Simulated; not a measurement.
# C₂H₃ClF₂: a spread of methods and bases

Aim: run C₂H₃ClF₂ under a spread of inputs, and see what each costs and gives.

Method: the settings change from run to run; program: unnamed code, Gaussian basis.

**1. The geometry**

The geometry comes from an earlier relaxation with PBE0-D4 in a triple-zeta def2 set; it is a stationary point, not always the lowest conformer.

8 atoms, charge 0, spin multiplicity 1.

Atoms are counted from 1 here; the program's logs count them from 0.

Bond lengths: C1–C2 1.499 Å, C1–H6 1.089 Å, C1–H7 1.091 Å, C1–H8 1.089 Å, C2–F3 1.343 Å, C2–F4 1.343 Å, C2–Cl5 1.781 Å. Angles: C2–C1–H6 109.7°, C2–C1–H7 108.3°, C2–C1–H8 109.7°, H6–C1–H7 109.7°, H6–C1–H8 109.6°, H7–C1–H8 109.7°, C1–C2–F3 111.0°, C1–C2–F4 111.0°, C1–C2–Cl5 112.0°, F3–C2–F4 106.8°, F3–C2–Cl5 107.9°, F4–C2–Cl5 107.9°.

**2. CAM-B3LYP/cc-pVTZ**

Set apart from the defaults: a point charge of 2.00 e beside it, high accuracy.

Contents of in.yaml:

```yaml
crystal:
  periodic: [false, false, false]
  atoms:
    - {symbol: C, position_ang: [-0.580477, -0.312824, 0.470182]}
    - {symbol: C, position_ang: [0.536630, 0.172637, -0.402853]}
    - {symbol: F, position_ang: [1.725505, 0.007235, 0.199479]}
    - {symbol: F, position_ang: [0.583813, -0.518182, -1.553560]}
    - {symbol: Cl, position_ang: [0.364437, 1.898593, -0.808009]}
    - {symbol: H, position_ang: [-0.589641, 0.249859, 1.401950]}
    - {symbol: H, position_ang: [-0.416823, -1.371037, 0.680705]}
    - {symbol: H, position_ang: [-1.531245, -0.183380, -0.043795]}
basis:
  gaussian: {orbitals: cc-pVTZ, point_charges: [{charge: 2.00, position_ang: [5.589, -0.664, -0.636]}]}
hamiltonian: {xc: {name: CAM-B3LYP}}
accuracy: high
output: {forces: true}
```

Launch:

```sh
> dft run in.yaml --threads 2 --pin off --events-out ev --progress --plain --max-ram 4352MiB
```

What it wrote:

```text
Functional definition: CAM-B3LYP
  name "CAM-B3LYP"
  cite "Yanai, Tew & Handy, Chem. Phys. Lett. 393, 51 (2004) doi:10.1016/j.cplett.2004.06.011"
  cite "Iikura, Tsuneda, Yanai & Hirao, J. Chem. Phys. 115, 3540 (2001) doi:10.1063/1.1383587"
  cite "Becke, Phys. Rev. A 38, 3098 (1988) doi:10.1103/PhysRevA.38.3098"
  cite "Lee, Yang & Parr, Phys. Rev. B 37, 785 (1988) doi:10.1103/PhysRevB.37.785"
  cite "Vosko, Wilk & Nusair, Can. J. Phys. 58, 1200 (1980) doi:10.1139/p80-159"
  parameter alpha = 0.19
  parameter beta = 0.46
  parameter omega = 0.33/bohr
  parameter ac = 0.81
  # Exact exchange under (alpha + beta erf(omega r))/r, Becke's under what is left of 1/r.
  exchange = (1 - alpha - beta)*b88_x + beta*b88_x_sr(omega) + alpha*exact_x + beta*exact_x_lr(omega)
  correlation = (1 - ac)*vwn5_c + ac*lyp_c
3460 factors; integrals over basis functions are off by at most 3.5e-9 eV
435 factors; integrals over basis functions are off by at most 2.4e-9 eV
mean field evaluation 1: about -20077.4739 eV, gradient 4.9e1 eV
mean field evaluation 2: about -20077.7295 eV, gradient 5.1e1 eV
mean field evaluation 4: about -20081.4474 eV, gradient 1.6e0 eV
mean field evaluation 8: about -20081.6086 eV, gradient 1.4e-1 eV
mean field evaluation 16: about -20081.6086 eV, gradient 5.9e-5 eV
mean field -20081.60864688 eV, -737.9855059696 hartree, gradient 2.5e-8 eV, S^2 0.000000; 0 other end points of the search recorded, 0 dependent functions left out
the calculation of the forces begins
reference -20081.60866417 eV, -737.9855066048 hartree; 25, 25 occupied and 171, 171 virtual orbitals, 3460 factors
Total energy: -20081.60866417 eV, -737.9855066048 hartree
Atom 0 at    -0.580477    -0.312824     0.470182 Å, force     0.144723    -0.059159     0.048428 eV/Å
Atom 1 at     0.536630     0.172637    -0.402853 Å, force    -1.810265     0.508593    -0.288342 eV/Å
Atom 2 at     1.725505     0.007235     0.199479 Å, force     1.374318    -0.285117     0.326435 eV/Å
Atom 3 at     0.583813    -0.518182    -1.553560 Å, force     0.362976    -0.143601    -0.065633 eV/Å
Atom 4 at     0.364437     1.898593    -0.808009 Å, force     0.204184    -0.097496     0.001693 eV/Å
Atom 5 at    -0.589641     0.249859     1.401950 Å, force    -0.039176    -0.041275    -0.069494 eV/Å
Atom 6 at    -0.416823    -1.371037     0.680705 Å, force    -0.072631     0.064318    -0.011416 eV/Å
Atom 7 at    -1.531245    -0.183380    -0.043795 Å, force     0.096519    -0.014479     0.044197 eV/Å
Dipole moment:    -0.647350    -0.056357     0.270848 e Å
```

It took 27 s on 2 threads of Intel Xeon Platinum 8259CL at 2.50GHz, shared host; peak memory 1.2 GiB.

Largest force 1.902 eV/Å, dipole 3.38 D.

**3. SPW92/6-31G***

Options: the search for lower states set to full.

in.yaml, as its differences from that of step 2:

```diff
@@ -12,5 +12,4 @@
 basis:
-  gaussian: {orbitals: cc-pVTZ, point_charges: [{charge: 2.00, position_ang: [5.589, -0.664, -0.636]}]}
-hamiltonian: {xc: {name: CAM-B3LYP}}
-accuracy: high
-output: {forces: true}
+  gaussian: {orbitals: "6-31G*"}
+hamiltonian: {xc: {name: SPW92}}
+scf: {lower_state_search: full}
```

Same command.

What it wrote:

```text
Functional definition: SPW92
  name "SPW92"
  cite "Dirac, Proc. Camb. Phil. Soc. 26, 376 (1930) doi:10.1017/S0305004100016108"
  cite "Slater, Phys. Rev. 81, 385 (1951) doi:10.1103/PhysRev.81.385"
  cite "Perdew & Wang, Phys. Rev. B 45, 13244 (1992) doi:10.1103/PhysRevB.45.13244"
  exchange = slater_x
  correlation = pw_c
945 factors; their error is unknown
mean field evaluation 1: about -19979.5636 eV, gradient 4.8e1 eV
mean field evaluation 2: about -19975.4508 eV, gradient 6.3e1 eV
mean field evaluation 4: about -19984.2956 eV, gradient 3.5e0 eV
mean field evaluation 8: about -19984.3266 eV, gradient 7.4e-2 eV
mean field evaluation 16: about -19984.2610 eV, gradient 1.1e-4 eV
mean field -19984.26101608 eV, -734.4080465221 hartree, gradient 1.3e-5 eV, S^2 0.000000; 0 other end points of the search recorded, 0 dependent functions left out
reference -19984.26103357 eV, -734.4080471649 hartree; 25, 25 occupied and 60, 60 virtual orbitals, 945 factors
Total energy: -19984.26103357 eV, -734.4080471649 hartree
```

It took 0.75 s on 2 threads of Intel Xeon Platinum 8259CL at 2.50GHz, shared host.

**4. HSE06/6-31G***

This run has charge +1, multiplicity 2.

in.yaml, as its differences from that of step 3:

```diff
@@ -13,3 +13,4 @@
   gaussian: {orbitals: "6-31G*"}
-hamiltonian: {xc: {name: SPW92}}
-scf: {lower_state_search: full}
+total_charge: 1
+magnetization: {spin_polarized: true, initial_magnetization: 1}
+hamiltonian: {xc: {name: HSE06}}
```

The command is unchanged.

What it wrote:

```text
Functional definition: HSE06
  name "HSE06"
  cite "Heyd, Scuseria & Ernzerhof, J. Chem. Phys. 118, 8207 (2003) doi:10.1063/1.1564060"
  cite "Krukau, Vydrov, Izmaylov & Scuseria, J. Chem. Phys. 125, 224106 (2006) doi:10.1063/1.2404663"
  cite "Heyd & Scuseria, J. Chem. Phys. 120, 7274 (2004) doi:10.1063/1.1668634"
  cite "Ernzerhof & Perdew, J. Chem. Phys. 109, 3313 (1998) doi:10.1063/1.476928"
  cite "Perdew, Burke & Ernzerhof, Phys. Rev. Lett. 77, 3865 (1996) doi:10.1103/PhysRevLett.77.3865"
  parent pbe
  parameter a = 0.25
  parameter omega = 0.11/bohr
  # The whole range is PBE's own exchange, as in plane waves. The composition of these papers is wPBEh.
  exchange = pbe_x - a*pbe_x_sr(omega) + a*exact_x_sr(omega)
  correlation = pbe_c
802 factors; integrals over basis functions are off by at most 9.5e-4 eV
87 factors; integrals over basis functions are off by at most 2.4e-7 eV
mean field evaluation 1: about -20045.6327 eV, gradient 4.8e1 eV
mean field evaluation 2: about -20019.0985 eV, gradient 9.1e1 eV
mean field evaluation 4: about -20054.4388 eV, gradient 5.6e0 eV
mean field evaluation 8: about -20054.8523 eV, gradient 6.9e-1 eV
mean field evaluation 16: about -20054.8575 eV, gradient 9.0e-3 eV
mean field evaluation 32: about -20054.8575 eV, gradient 2.2e-5 eV
mean field -20054.85752377 eV, -737.0024203279 hartree, gradient 8.5e-6 eV, S^2 0.753165; 5 other end points of the search recorded, 0 dependent functions left out
reference -20054.85754403 eV, -737.0024210725 hartree; 25, 24 occupied and 60, 61 virtual orbitals, 802 factors
Total energy: -20054.85754403 eV, -737.0024210725 hartree
```

Wall time 8.5 s (2 threads of Intel Xeon Platinum 8259CL at 2.50GHz, shared host); peak memory 0.27 GiB.

⟨S²⟩ 0.753.

**5. wB97/cc-pVDZ**

Options: multiplicity 3, restricted open-shell orbitals, atoms shaken by 0.08 Å, finite nuclei, high accuracy.

Contents of in.yaml:

```yaml
crystal:
  periodic: [false, false, false]
  atoms:
    - {symbol: C, position_ang: [-0.517086, -0.328238, 0.433886]}
    - {symbol: C, position_ang: [0.508641, 0.115982, -0.487696]}
    - {symbol: F, position_ang: [1.783509, 0.035726, 0.237955]}
    - {symbol: F, position_ang: [0.611895, -0.629893, -1.671098]}
    - {symbol: Cl, position_ang: [0.400126, 1.782696, -0.842860]}
    - {symbol: H, position_ang: [-0.542570, 0.332136, 1.412356]}
    - {symbol: H, position_ang: [-0.352412, -1.298545, 0.585987]}
    - {symbol: H, position_ang: [-1.555023, -0.053001, -0.101186]}
basis:
  gaussian: {orbitals: cc-pVDZ, nuclear_model: gaussian}
magnetization: {spin_polarized: false, initial_magnetization: 2}
hamiltonian: {xc: {name: wB97}}
accuracy: high
output: {forces: true}
```

Same command.

What it wrote:

```text
Functional definition: wB97
  name "wB97"
  cite "Chai & Head-Gordon, J. Chem. Phys. 128, 084106 (2008) doi:10.1063/1.2834918"
  cite "Becke, J. Chem. Phys. 107, 8554 (1997) doi:10.1063/1.475007"
  parameter omega = 0.4/bohr
  parameter cx1 = 1.13116
  parameter cx2 = -2.74915
  parameter cx3 = 12.0900
  parameter cx4 = -5.71642
  parameter css1 = -2.55352
  parameter css2 = 11.8926
  parameter css3 = -26.9452
  parameter css4 = 17.0927
  parameter cos1 = 3.99051
  parameter cos2 = -17.0066
  parameter cos3 = 1.07292
  parameter cos4 = 8.88211
  # The coefficients of nought are those of the uniform gas.
  exchange = spin_sum(e_x_unif_sr(omega)*poly(b97_u_x, 1, cx1, cx2, cx3, cx4)) + exact_x_lr(omega)
  correlation = spin_sum(e_c_pw_same_spin*poly(b97_u_same, 1, css1, css2, css3, css4))
      + integral(e_c_pw_opposite_spin*poly(b97_u_opposite, 1, cos1, cos2, cos3, cos4))
2091 factors; integrals over basis functions are off by at most 4.0e-9 eV
472 factors; integrals over basis functions are off by at most 2.3e-9 eV
mean field evaluation 1: about -20063.5888 eV, gradient 4.4e1 eV
mean field evaluation 2: about -20063.5954 eV, gradient 4.4e1 eV
mean field evaluation 4: about -20068.1777 eV, gradient 1.5e1 eV
mean field evaluation 8: about -20069.5680 eV, gradient 6.4e-1 eV
mean field evaluation 16: about -20069.5788 eV, gradient 8.1e-2 eV
mean field evaluation 32: about -20069.5907 eV, gradient 9.8e-5 eV
mean field -20069.59066255 eV, -737.5438531917 hartree, gradient 2.4e-8 eV, S^2 2.000000; 4 other end points of the search recorded, 0 dependent functions left out
the calculation of the forces begins
reference -20069.59066198 eV, -737.5438531707 hartree; 26, 24 occupied and 63, 65 virtual orbitals, 2091 factors
Total energy: -20069.59066198 eV, -737.5438531707 hartree
Atom 0 at    -0.517086    -0.328238     0.433886 Å, force    -3.615256     5.659444    -0.011900 eV/Å
Atom 1 at     0.508641     0.115982    -0.487696 Å, force     2.898299   -10.667002     2.226644 eV/Å
Atom 2 at     1.783509     0.035726     0.237955 Å, force    -1.286456     0.323645    -1.503992 eV/Å
Atom 3 at     0.611895    -0.629893    -1.671098 Å, force     0.077202     0.060904     1.278888 eV/Å
Atom 4 at     0.400126     1.782696    -0.842860 Å, force    -0.244514    11.920629    -2.427701 eV/Å
Atom 5 at    -0.542570     0.332136     1.412356 Å, force     0.419606    -1.407795    -1.837500 eV/Å
Atom 6 at    -0.352412    -1.298545     0.585987 Å, force    -0.046836    -4.870709     1.202558 eV/Å
Atom 7 at    -1.555023    -0.053001    -0.101186 Å, force     1.797955    -1.019116     1.073004 eV/Å
Dipole moment:    -0.351627     0.148582     0.157538 e Å
```

Run time: 80 s. Hardware: 2 threads of Intel Xeon Platinum 8259CL at 2.50GHz, shared host; peak memory 0.76 GiB.

Largest force 12.168 eV/Å, dipole 1.98 D.

**6. revPBE/aug-pcseg-2**

Set apart from the defaults: atoms shaken by 0.15 Å.

Contents of in.yaml:

```yaml
crystal:
  periodic: [false, false, false]
  atoms:
    - {symbol: C, position_ang: [-0.536043, 0.036959, 0.271318]}
    - {symbol: C, position_ang: [0.428017, 0.027590, -0.459096]}
    - {symbol: F, position_ang: [1.834790, 0.160020, 0.396181]}
    - {symbol: F, position_ang: [0.655005, -0.567661, -1.797861]}
    - {symbol: Cl, position_ang: [0.411430, 1.819924, -0.587197]}
    - {symbol: H, position_ang: [-0.702689, 0.140538, 1.568462]}
    - {symbol: H, position_ang: [-0.433425, -1.652517, 0.685886]}
    - {symbol: H, position_ang: [-1.471931, -0.313932, 0.002592]}
basis:
  gaussian: {orbitals: aug-pcseg-2}
hamiltonian: {xc: {name: revPBE}}
output: {forces: true}
```

Same command.

What it wrote:

```text
Functional definition: revPBE
  name "revPBE"
  cite "Zhang & Yang, Phys. Rev. Lett. 80, 890 (1998) doi:10.1103/PhysRevLett.80.890"
  cite "Perdew, Burke & Ernzerhof, Phys. Rev. Lett. 77, 3865 (1996) doi:10.1103/PhysRevLett.77.3865"
  parameter kappa = 1.245
  parameter beta = 0.06672455060314922
  exchange = pbe_x(kappa = kappa, mu = beta*pi^2/3)
  correlation = pbe_c(beta = beta)
1304 factors; their error is unknown
mean field evaluation 1: about -20059.8724 eV, gradient 7.2e1 eV
mean field evaluation 2: about -20027.7627 eV, gradient 1.2e2 eV
mean field evaluation 4: about -20070.7763 eV, gradient 1.7e1 eV
mean field evaluation 8: about -20071.3493 eV, gradient 3.5e-1 eV
mean field evaluation 16: about -20071.2920 eV, gradient 1.1e-2 eV
mean field -20071.29199219 eV, -737.6063759025 hartree, gradient 1.0e-5 eV, S^2 0.000000; 0 other end points of the search recorded, 0 dependent functions left out
the calculation of the forces begins
reference -20071.29207592 eV, -737.6063789798 hartree; 25, 25 occupied and 278, 278 virtual orbitals, 1304 factors
Total energy: -20071.29207592 eV, -737.6063789798 hartree
Atom 0 at    -0.536043     0.036959     0.271318 Å, force   -11.641377    -6.545190    14.466436 eV/Å
Atom 1 at     0.428017     0.027590    -0.459096 Å, force    14.963572     2.559606    -8.634864 eV/Å
Atom 2 at     1.834790     0.160020     0.396181 Å, force    -1.723357    -2.127021    -1.439959 eV/Å
Atom 3 at     0.655005    -0.567661    -1.797861 Å, force    -0.769654     0.833975     3.704678 eV/Å
Atom 4 at     0.411430     1.819924    -0.587197 Å, force     0.144133     2.907515    -2.082076 eV/Å
Atom 5 at    -0.702689     0.140538     1.568462 Å, force     1.312878     0.505086    -3.959896 eV/Å
Atom 6 at    -0.433425    -1.652517     0.685886 Å, force    -0.019904     1.918682    -0.631720 eV/Å
Atom 7 at    -1.471931    -0.313932     0.002592 Å, force    -2.266291    -0.052653    -1.422599 eV/Å
Dipole moment:    -0.636393     0.015202     0.215844 e Å
```

It took 7.5 s on 2 threads of Intel Xeon Platinum 8259CL at 2.50GHz, shared host; peak memory 0.45 GiB.

Largest force 19.689 eV/Å, dipole 3.23 D.

**7. PBE-QIDH/def2-TZVP**

Set apart from the defaults: density fitting with cc-pVTZ-jkfit, a point charge of -1.00 e beside it, high accuracy.

Contents of in.yaml:

```yaml
crystal:
  periodic: [false, false, false]
  atoms:
    - {symbol: C, position_ang: [-0.580477, -0.312824, 0.470182]}
    - {symbol: C, position_ang: [0.536630, 0.172637, -0.402853]}
    - {symbol: F, position_ang: [1.725505, 0.007235, 0.199479]}
    - {symbol: F, position_ang: [0.583813, -0.518182, -1.553560]}
    - {symbol: Cl, position_ang: [0.364437, 1.898593, -0.808009]}
    - {symbol: H, position_ang: [-0.589641, 0.249859, 1.401950]}
    - {symbol: H, position_ang: [-0.416823, -1.371037, 0.680705]}
    - {symbol: H, position_ang: [-1.531245, -0.183380, -0.043795]}
basis:
  gaussian: {orbitals: def2-TZVP, fitting: {mean_field: cc-pVTZ-jkfit}, point_charges: [{charge: -1.00, position_ang: [6.473, -0.460, 0.551]}]}
hamiltonian: {xc: {name: PBE-QIDH}}
accuracy: high
```

The command is unchanged.

What it wrote:

```text
Functional definition: PBE-QIDH
  name "PBE-QIDH"
  cite "Brémond, Sancho-García, Pérez-Jiménez & Adamo, J. Chem. Phys. 141, 031101 (2014) doi:10.1063/1.4890314"
  cite "Perdew, Burke & Ernzerhof, Phys. Rev. Lett. 77, 3865 (1996) doi:10.1103/PhysRevLett.77.3865"
  parameter a = 3^(-1/3)
  parameter c = 1/3
  exchange = (1 - a)*pbe_x + a*exact_x
  correlation = (1 - c)*pbe_c + c*(mp2_os + mp2_ss)
527 factors; integrals over basis functions are off by at most 8.3e-1 eV
mean field evaluation 1: about -20054.7776 eV, gradient 4.0e1 eV
mean field evaluation 2: about -20054.7807 eV, gradient 4.0e1 eV
mean field evaluation 4: about -20057.7362 eV, gradient 3.8e0 eV
mean field evaluation 8: about -20057.7694 eV, gradient 5.9e-2 eV
mean field evaluation 16: about -20057.7694 eV, gradient 7.9e-6 eV
mean field -20057.76936678 eV, -737.1094285849 hartree, gradient 7.0e-8 eV, S^2 0.000000; 0 other end points of the search recorded, 0 dependent functions left out
9 core orbitals not correlated: weight in the atoms' cores, before any rotation towards them, 1.000 or more for the frozen orbitals, at most 0.000 for the correlated occupied ones
reference -20057.76936767 eV, -737.1094286176 hartree; 16, 16 occupied and 154, 154 virtual orbitals, 527 factors
second order -30.82159608 eV of doubles, -0.00000000 eV of singles
Total energy: -20068.04323303 eV, -737.4869862058 hartree
```

Wall time 7 s (2 threads of Intel Xeon Platinum 8259CL at 2.50GHz, shared host); peak memory 0.27 GiB.

**8. B2PLYP/ANO-RCC-VTZP**

in.yaml, as its differences from that of step 7:

```diff
@@ -12,4 +12,4 @@
 basis:
-  gaussian: {orbitals: def2-TZVP, fitting: {mean_field: cc-pVTZ-jkfit}, point_charges: [{charge: -1.00, position_ang: [6.473, -0.460, 0.551]}]}
-hamiltonian: {xc: {name: PBE-QIDH}}
-accuracy: high
+  gaussian: {orbitals: ANO-RCC-VTZP}
+hamiltonian: {xc: {name: B2PLYP}}
+output: {forces: true}
```

The command is unchanged.

What it wrote:

```text
Functional definition: B2PLYP
  name "B2PLYP"
  cite "Grimme, J. Chem. Phys. 124, 034108 (2006) doi:10.1063/1.2148954"
  cite "Becke, Phys. Rev. A 38, 3098 (1988) doi:10.1103/PhysRevA.38.3098"
  cite "Lee, Yang & Parr, Phys. Rev. B 37, 785 (1988) doi:10.1103/PhysRevB.37.785"
  parameter a = 0.53
  parameter c = 0.27
  exchange = (1 - a)*b88_x + a*exact_x
  correlation = (1 - c)*lyp_c + c*(mp2_os + mp2_ss)
1177 factors; integrals over basis functions are off by at most 1.1e-3 eV
mean field evaluation 1: about -20106.5707 eV, gradient 4.5e1 eV
mean field evaluation 2: about -20106.9659 eV, gradient 4.5e1 eV
mean field evaluation 4: about -20110.5542 eV, gradient 4.9e0 eV
mean field evaluation 8: about -20110.6089 eV, gradient 3.6e-1 eV
mean field evaluation 16: about -20110.6091 eV, gradient 7.1e-5 eV
mean field -20110.60907355 eV, -739.0512519926 hartree, gradient 3.8e-6 eV, S^2 0.000000; 0 other end points of the search recorded, 0 dependent functions left out
9 core orbitals not correlated: weight in the atoms' cores, before any rotation towards them, 1.000 or more for the frozen orbitals, at most 0.000 for the correlated occupied ones
reference -20110.60924916 eV, -739.0512584462 hartree; 16, 16 occupied and 171, 171 virtual orbitals, 1177 factors
second order -33.64187499 eV of doubles, -0.00000000 eV of singles
the calculation of the forces begins
Total energy: -20119.69255541 eV, -739.3850637938 hartree
Relativity: scalar
Atom 0 at    -0.580477    -0.312824     0.470182 Å, force    -0.190417    -0.108279     0.156461 eV/Å
Atom 1 at     0.536630     0.172637    -0.402853 Å, force    -0.191937     0.071470     0.103600 eV/Å
Atom 2 at     1.725505     0.007235     0.199479 Å, force     0.291978    -0.052563     0.152488 eV/Å
Atom 3 at     0.583813    -0.518182    -1.553560 Å, force     0.010730    -0.181983    -0.279360 eV/Å
Atom 4 at     0.364437     1.898593    -0.808009 Å, force    -0.011577     0.236507    -0.063339 eV/Å
Atom 5 at    -0.589641     0.249859     1.401950 Å, force     0.003441    -0.063118    -0.100616 eV/Å
Atom 6 at    -0.416823    -1.371037     0.680705 Å, force    -0.016583     0.114675    -0.023551 eV/Å
Atom 7 at    -1.531245    -0.183380    -0.043795 Å, force     0.104366    -0.016710     0.054317 eV/Å
Dipole moment:    -0.349109    -0.139508     0.269175 e Å
```

Run time: 41 s. Hardware: 2 threads of Intel Xeon Platinum 8259CL at 2.50GHz, shared host; peak memory 0.72 GiB.

Largest force 0.334 eV/Å, dipole 2.22 D.

(Part 1 of 2 ends here.)
